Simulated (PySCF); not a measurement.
# SiS: bond curves at several levels of theory

One job finds the state of SiS, follows it along the bond with each method and fits the curves.

Program: PySCF 2.14.0. Level of theory: Si 3-21G, S 3-21G, no relativity. These are calculated values, not measurements.

### Step 1. The job

Settings of the job:

```yaml
atoms: Si, S
charge: 0
basis: Si 3-21G, S 3-21G
Hamiltonian: no relativity
basis_functions: 26
electrons_treated: 30
masses_in_u: 27.9769, 31.9721
levels: PBE0, PBE, r²SCAN, BHandHLYP, M06, B3LYP, LC-ωPBE, HF, MP2, SCS-MP2, CCSD, CCSD(T)
grid: 80 radial by 434 angular points
occupations: held fixed by the projection of orbital angular momentum
dissociation_limit: Si + S, each in its ground configuration
starting_distance_in_angstrom: 2.100
values_of_2S_to_try: 0, 2, 4
```

Command:

```
$ OMP_NUM_THREADS=1 python dia.py task.json out
```

The runs that follow: The PBE0 curve of the state that the search chose; Other states along the same grid; PBE; r²SCAN (meta-GGA); BHandHLYP; M06; B3LYP (global hybrid GGA); LC-ωPBE; RHF (mean field); Correlated methods on the Hartree–Fock reference.

Q: Predict the outcome of this session. Wanted: for each run, Re; ωe; De; μ.

**Answer**, as computed:

Lowest PBE0 solution found, without spin–orbit coupling: ¹Σ⁺ (singlet), closed shell. State 2 has its PBE0 minimum 2.50 eV higher. The other levels ran on the lowest alone.

| level | Re (Å) | ωe (cm⁻¹) | De (eV) | μ (D) |
| --- | --- | --- | --- | --- |
| RHF | 1.995 | 721 | 2.32 | -3.26 |
| RHF-MP2 | 2.054 | 623 | 4.44 | n/a |
| RHF-SCS-MP2 | 2.050 | 630 | 4.33 | n/a |
| RHF-CCSD | 2.040 | 647 | 4.24 | n/a |
| RHF-CCSD(T) | 2.057 | 613 | 4.45 | n/a |
| PBE | 2.040 | 641 | 5.58 | -2.02 |
| r²SCAN | 2.027 | 662 | 5.35 | -2.16 |
| B3LYP | 2.025 | 661 | 5.10 | -2.28 |
| PBE0 | 2.016 | 678 | 5.06 | -2.34 |
| M06 | 2.023 | 672 | 5.44 | -2.38 |
| BHandHLYP | 2.002 | 698 | 4.47 | -2.65 |
| LC-ωPBE | 1.981 | 734 | 4.40 | -2.65 |
| measured | 1.929321 | 749.64 | n/a | n/a |

De is counted to Si + S in their ground configurations. A positive dipole means Si(−)S(+).

Measured values: Huber and Herzberg, Constants of Diatomic Molecules, 1979.

Differences from the measured constants:

| level | Re (mÅ) | ωe (%) |
| --- | --- | --- |
| RHF | +66 | -3.8 |
| RHF-MP2 | +125 | -16.9 |
| RHF-SCS-MP2 | +121 | -16.0 |
| RHF-CCSD | +110 | -13.6 |
| RHF-CCSD(T) | +128 | -18.3 |
| PBE | +110 | -14.5 |
| r²SCAN | +98 | -11.7 |
| B3LYP | +96 | -11.9 |
| PBE0 | +87 | -9.6 |
| M06 | +94 | -10.3 |
| BHandHLYP | +73 | -6.9 |
| LC-ωPBE | +52 | -2.0 |

What this shows: Judged by the measured constants: best bond length LC-ωPBE (+52 mÅ), worst RHF-CCSD(T) (+128 mÅ); best wavenumber LC-ωPBE (-2.0 %), worst RHF-CCSD(T) (-18.3 %). In a basis this small the correlated methods are far from their limit, so the ranking is that of method and basis together. Among the levels with a De in the table, it runs from 2.32 eV (RHF) to 5.58 eV (PBE).

Correlated steps freeze 10 core orbitals. The basis is very small, so these numbers show the basis as much as the molecule. T1 is 0.035 near the minimum (highest on the curve 0.067), which may point to more than one leading configuration.

**Sources of the measured values.**

From Huber and Herzberg, Constants of Diatomic Molecules, 1979, for the gas: bond length Re 1.92932 Å; harmonic wavenumber ωe 749.64 cm⁻¹.
